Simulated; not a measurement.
# BH₃ (triplet): one geometry, many settings at distance B1–H3 = 0.934 Å

What do other methods and options give for BH₃ (triplet) at this geometry, and how long do they take?

Computed with an electronic-structure code, Gaussian basis. Level: the settings change from run to run.

16 further runs of the same task are left out: 15 that didn't finish, 1 set aside as unsound or not needed.

## Step 1: The system

The geometry derives from a PBE0/def2-TZVP stationary point (not a proven minimum). One bond is set to the value named and the two fragments are kept rigid.

4 atoms, charge 0, spin multiplicity 3.

Atoms are counted from 1 here; the program's logs count them from 0.

Bond lengths: B1–H2 1.281 Å, B1–H3 0.934 Å, B1–H4 1.281 Å. Angles: H2–B1–H3 117.7°, H2–B1–H4 49.8°, H3–B1–H4 117.7°.

Coordinates:

```
atom    x (Å)    y (Å)    z (Å)
  B1  -0.1037   0.0000   0.1036
  H2   0.3226   0.5391  -0.9773
  H3   0.4666   0.0000   0.8433
  H4   0.3226  -0.5391  -0.9773
```

## Step 2: BCCD on ROHF/cc-pVDZ

Input file in.yaml:

```yaml
crystal:
  periodic: [false, false, false]
  atoms:
    - {symbol: B, position_ang: [-0.103660, 0.000008, 0.103614]}
    - {symbol: H, position_ang: [0.322650, 0.539087, -0.977325]}
    - {symbol: H, position_ang: [0.466618, -0.000037, 0.843303]}
    - {symbol: H, position_ang: [0.322567, -0.539134, -0.977326]}
basis:
  gaussian: {orbitals: cc-pVDZ, fitting: {mean_field: def2-universal-jkfit}}
magnetization: {spin_polarized: false, initial_magnetization: 2}
correlation: {method: bccd, electrons: valence}
accuracy: high
```

Launch:

```console
> dft run in.yaml --threads 1 --pin off --events-out ev --progress --plain --max-ram 2393MiB
```

Log, cut to the lines that bear on the results:

```text
Functional definition: HF
  name "HF"
  cite "Fock, Z. Phys. 61, 126 (1930) doi:10.1007/BF01340294"
  parent pbe
[...]
129 factors; integrals over basis functions are off by at most 3.1e-1 eV
[...]
mean field -713.14725353 eV, -26.2076781786 hartree, gradient 2.9e-8 eV, S^2 2.000000; 0 other end points of the search recorded, 0 dependent functions left out
[...]
1 core orbitals not correlated: weight in the atoms' cores, before any rotation towards them, 1.000 or more for the frozen orbitals, at most 0.000 for the correlated occupied ones
reference -713.14725353 eV, -26.2076781786 hartree; 4, 2 occupied and 24, 26 virtual orbitals, 129 factors
second order -2.29662271 eV of doubles, -0.04479711 eV of singles
cycle   1  -2.77828650 eV  change   -4.4e-1 eV  update   4.1e-2
[...]
cycle  18  -2.90939066 eV  change   3.2e-10 eV  update  6.4e-10
Total energy: -716.05664419 eV, -26.3145963135 hartree
```

Wall time 0.33 s (1 thread of Arm Neoverse V2, shared host).

From the report: correlation -2.9094 eV; largest double amplitude 0.03.

## Step 3: NEVPT2(2,7)/def2-SVP

Changes to in.yaml since step 2:

```diff
@@ -8,5 +8,5 @@
 basis:
-  gaussian: {orbitals: cc-pVDZ, fitting: {mean_field: def2-universal-jkfit}}
+  gaussian: {orbitals: def2-SVP}
 magnetization: {spin_polarized: false, initial_magnetization: 2}
-correlation: {method: bccd, electrons: valence}
-accuracy: high
+correlation: {method: sc_nevpt2, electrons: all, active_space: {window: {electrons: 2, orbitals: 7}, states: [{multiplicity: 3, weights: [0.5, 1, 0.5, 1]}]}}
+scf: {lower_state_search: full}
```

The command is unchanged.

Log, cut to the lines that bear on the results:

```text
Functional definition: HF
  name "HF"
  cite "Fock, Z. Phys. 61, 126 (1930) doi:10.1007/BF01340294"
  parent pbe
[...]
521 factors; integrals over basis functions are off by at most 2.0e-7 eV
[...]
mean field -712.59621953 eV, -26.1874280526 hartree, gradient 1.0e-6 eV, S^2 2.000000; 4 other end points of the search recorded, 0 dependent functions left out
reference -712.59621953 eV, -26.1874280526 hartree; 5, 3 occupied and 24, 26 virtual orbitals, 521 factors
state -712.51406561 eV, -26.1844089519 hartree
state -705.62250981 eV, -25.9311489473 hartree
state -705.00714495 eV, -25.9085347060 hartree
state -704.40948325 eV, -25.8865710436 hartree
state -712.51406561 eV, -26.1844089519 hartree; corrected -715.04381929 eV, -26.2773756847 hartree
state -705.62250981 eV, -25.9311489473 hartree; corrected -708.10177832 eV, -26.0222603845 hartree
state -705.00714495 eV, -25.9085347060 hartree; corrected -707.58032075 eV, -26.0030971723 hartree
state -704.40948325 eV, -25.8865710436 hartree; corrected -706.85000581 eV, -25.9762585935 hartree
Total energy: -708.75461805 eV, -26.0462518022 hartree
```

It took 0.81 s on 1 thread of Arm Neoverse V2, shared host.

From the report: 24 determinants; active occupations (of the averaged states) 0.64, 0.52, 0.47, 0.36, 0.00, 0.00, 0.00.

## Step 4: CCSD/def2-SVP

Input file in.yaml:

```yaml
crystal:
  periodic: [false, false, false]
  atoms:
    - {symbol: B, position_ang: [-0.103660, 0.000008, 0.103614]}
    - {symbol: H, position_ang: [0.322650, 0.539087, -0.977325]}
    - {symbol: H, position_ang: [0.466618, -0.000037, 0.843303]}
    - {symbol: H, position_ang: [0.322567, -0.539134, -0.977326]}
basis:
  gaussian: {orbitals: def2-SVP}
magnetization: {spin_polarized: true, initial_magnetization: 2}
hamiltonian: {xc: {name: r2SCAN}}
correlation: {method: ccsd, electrons: outside_noble_gas}
```

Launched as before.

Log, cut to the lines that bear on the results:

```text
Functional definition: r2SCAN
  name "r2SCAN"
  cite "Furness, Kaplan, Ning, Perdew & Sun, J. Phys. Chem. Lett. 11, 8208 (2020) doi:10.1021/acs.jpclett.0c02405"
  cite "Furness, Kaplan, Ning, Perdew & Sun, J. Phys. Chem. Lett. 11, 9248 (2020) doi:10.1021/acs.jpclett.0c03077"
  parent r2scan
[...]
300 factors; integrals over basis functions are off by at most 9.6e-4 eV
[...]
mean field -717.84297028 eV, -26.3802425865 hartree, gradient 6.5e-6 eV, S^2 2.003692; 0 other end points of the search recorded, 0 dependent functions left out
1 core orbitals not correlated: weight in the atoms' cores, before any rotation towards them, 1.000 or more for the frozen orbitals, at most 0.000 for the correlated occupied ones
reference -712.58562041 eV, -26.1870385421 hartree; 4, 2 occupied and 24, 26 virtual orbitals, 300 factors
second order -2.33734147 eV of doubles, -0.04949328 eV of singles
cycle   1  -2.78838286 eV  change   -4.0e-1 eV  update   3.8e-2
[...]
cycle   8  -2.90988652 eV  change    6.2e-6 eV  update   5.2e-6
Total energy: -715.49550693 eV, -26.2939748994 hartree
```

Run time: 0.9 s. Hardware: 1 thread of Arm Neoverse V2, shared host.

From the report: ⟨S²⟩ of the determinant 2.004 (pure triplet: 2.00); correlation -2.9099 eV; T1 0.010; largest double amplitude 0.03. The orbitals are Kohn-Sham ones, so correlation energy and T1 don't compare with those on Hartree-Fock orbitals.

## Step 5: BCCD(T) on ROHF/cc-pVDZ

Changes to in.yaml since step 4:

```diff
@@ -8,5 +8,5 @@
 basis:
-  gaussian: {orbitals: def2-SVP}
-magnetization: {spin_polarized: true, initial_magnetization: 2}
-hamiltonian: {xc: {name: r2SCAN}}
-correlation: {method: ccsd, electrons: outside_noble_gas}
+  gaussian: {orbitals: cc-pVDZ}
+magnetization: {spin_polarized: false, initial_magnetization: 2}
+correlation: {method: bccd_t, electrons: all}
+output: {forces: true}
```

Same command.

Log, cut to the lines that bear on the results:

```text
Functional definition: HF
  name "HF"
  cite "Fock, Z. Phys. 61, 126 (1930) doi:10.1007/BF01340294"
  parent pbe
[...]
261 factors; integrals over basis functions are off by at most 1.2e-3 eV
[...]
mean field -713.14741663 eV, -26.2076841723 hartree, gradient 2.7e-6 eV, S^2 2.000000; 0 other end points of the search recorded, 0 dependent functions left out
reference -713.14741663 eV, -26.2076841723 hartree; 5, 3 occupied and 24, 26 virtual orbitals, 261 factors
second order -2.35393964 eV of doubles, -0.04515264 eV of singles
cycle   1  -2.83206318 eV  change   -4.3e-1 eV  update   4.1e-2
[...]
cycle   9  -2.96139853 eV  change   -2.8e-6 eV  update   2.6e-6
perturbative correction -0.05154861 eV, -0.0018943766 hartree
[...]
Total energy: -716.16036377 eV, -26.3184079376 hartree
Atom 0 at    -0.103660     0.000008     0.103614 Å, force    -8.225658     0.000646   -10.336908 eV/Å
Atom 1 at     0.322650     0.539087    -0.977325 Å, force     0.034404     0.079617    -0.223130 eV/Å
Atom 2 at     0.466618    -0.000037     0.843303 Å, force     8.156863    -0.000642    10.783168 eV/Å
Atom 3 at     0.322567    -0.539134    -0.977326 Å, force     0.034392    -0.079621    -0.223130 eV/Å
Dipole moment:     0.195132    -0.000015    -0.238431 e Å
```

Wall time 0.84 s (1 thread of Arm Neoverse V2, shared host).

From the report: correlation -3.0129 eV; largest double amplitude 0.03.

## Step 6: CCSDT on UHF/def2-TZVP

Changes to in.yaml since step 5:

```diff
@@ -8,5 +8,4 @@
 basis:
-  gaussian: {orbitals: cc-pVDZ}
-magnetization: {spin_polarized: false, initial_magnetization: 2}
-correlation: {method: bccd_t, electrons: all}
-output: {forces: true}
+  gaussian: {orbitals: def2-TZVP, fitting: {mean_field: def2-universal-jkfit}}
+magnetization: {spin_polarized: true, initial_magnetization: 2}
+correlation: {method: ccsdt, electrons: outside_noble_gas}
```

Launched as before.

Log, cut to the lines that bear on the results:

```text
Functional definition: HF
  name "HF"
  cite "Fock, Z. Phys. 61, 126 (1930) doi:10.1007/BF01340294"
  parent pbe
[...]
129 factors; integrals over basis functions are off by at most 5.2e-1 eV
[...]
mean field -713.59978295 eV, -26.2243083281 hartree, gradient 1.0e-6 eV, S^2 2.005988; 0 other end points of the search recorded, 0 dependent functions left out
1 core orbitals not correlated: weight in the atoms' cores, before any rotation towards them, 1.000 or more for the frozen orbitals, at most 0.000 for the correlated occupied ones
reference -713.59978295 eV, -26.2243083281 hartree; 4, 2 occupied and 44, 46 virtual orbitals, 129 factors
second order -2.63495373 eV of doubles, -0.00000000 eV of singles
cycle   1  -3.05810723 eV  change   -4.2e-1 eV  update   4.7e-2
[...]
cycle  13  -3.29205928 eV  change    3.9e-7 eV  update   2.1e-7
Total energy: -716.89184222 eV, -26.3452892750 hartree
```

Run time: 2.7 s. Hardware: 1 thread of Arm Neoverse V2, shared host.

From the report: ⟨S²⟩ of the determinant 2.006 (pure triplet: 2.00); correlation -3.2921 eV; T1 0.011; largest double amplitude 0.03.

## Step 7: All runs side by side

Where basis and cores are those of an earlier FCI/cc-pVDZ run (-716.1221 eV), and the state is the same kind, the miss against it is given.

```
                                        level         correlated  functions  energy (eV)  from FCI (meV)    time
                         BCCD on ROHF/cc-pVDZ            valence         29    -716.0566            65.5  0.33 s
NEVPT2(2,7)/def2-SVP (mean of several states)                all         29    -708.7546                  0.81 s
           CCSD/def2-SVP (on r2SCAN orbitals)  outside noble gas         29    -715.4955                   0.9 s
                      BCCD(T) on ROHF/cc-pVDZ                all         29    -716.1604                  0.84 s
                       CCSDT on UHF/def2-TZVP  outside noble gas         49    -716.8918                   2.7 s
```

## Step 8: Outcome

| quantity | value |
| --- | --- |
| runs | 5 |
| quickest | BCCD on ROHF/cc-pVDZ, 0.33 s |
| slowest | CCSDT on UHF/def2-TZVP, 2.7 s |

Total energies in different bases, with other cores or another treatment of relativity can't be set against each other. CCSDT on UHF/def2-TZVP took 8 times as long as BCCD on ROHF/cc-pVDZ; the jobs differ in more than the method.
